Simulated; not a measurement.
**Computed properties of Al₄C₃**

Al$_{4}$C$_{3}$:
```xyz
7
Lattice="1.6686 0.9633 8.3158 -1.6686 0.9633 8.3158 0.0000 -1.9267 8.3158" Properties=species:S:1:pos:R:3 pbc="T T T"
Al     0.0000     0.0000    21.7012
Al     0.0000     0.0000     3.2463
Al     0.0000     0.0000    17.6259
Al     0.0000     0.0000     7.3216
C      0.0000     0.0000    19.5402
C      0.0000     0.0000     5.4074
C      0.0000     0.0000     0.0000
```

Space group R-3m (No. 166); conventional cell a = b = 3.337 Å, c = 24.948 Å, α = β = 90.00°, γ = 120.00°.

Method: r²SCAN (plane waves, PAW). The cell and atoms are relaxed at this level. Other levels are named where they apply.

Cell and energy:

Volume per atom: 11.46 Å³
Density: 2.98 g/cm³
Formation energy from the elements (no fitted shifts): -0.22 eV/atom

Electronic structure:

* **Band gap**: 1.71 eV (indirect)
* **Valence-band maximum**: at Γ
* **Conduction-band minimum**: at L (3 equivalent valleys)
* **Smallest direct gap on the standard path**: 2.40 eV
* **Electron effective mass**: 0.19, 0.45, 0.89 mₑ (principal values)
* **Weight of the conduction-edge state by species (Voronoi cells)**: Al 69 %, C 31 %
* **Hole effective mass, band 1 of 2 at the edge**: 4.3 along x, 3.9 along z (mₑ)
* **Hole effective mass, band 2 of 2 at the edge**: 0.28 along x, 3.9 along z (mₑ)
* **Weight of the valence-edge state by species (Voronoi cells)**: C 79 %, Al 21 %
* **HSE06 gap on the r²SCAN cell**: 2.16 eV

Mechanics:

- Bulk modulus (Birch–Murnaghan fit) = 171 GPa
- Pressure derivative B′ = 3.8

Measured values beside these (the calculation is for a static lattice, so differences also hold thermal and zero-point effects unless the basis says static lattice):

| quantity | measured | r²SCAN | basis and source |
|---|---|---|---|
| ΔH_f (eV/atom) | -0.32 | -0.22 | room temperature; 298 K; as given in Amanda Wang, Ryan Kingsbury, Matthew McDermott et al., Scientific Reports (2021), doi:10.1038/s41598-021-94550-5 |

The first step of the workflow began from a Materials Project structure, measured or hypothetical; the Crystallography Open Database files this formula in space group No. 166, but the cells were not matched. Whether it is the stable phase at ambient conditions was not checked. Symmetry was held in the r²SCAN relaxation; its stability against distortions is not shown here. The references are the lowest solids computed at this level, not always the standard phases.

Potentials: the later of the program's two PAW sets.
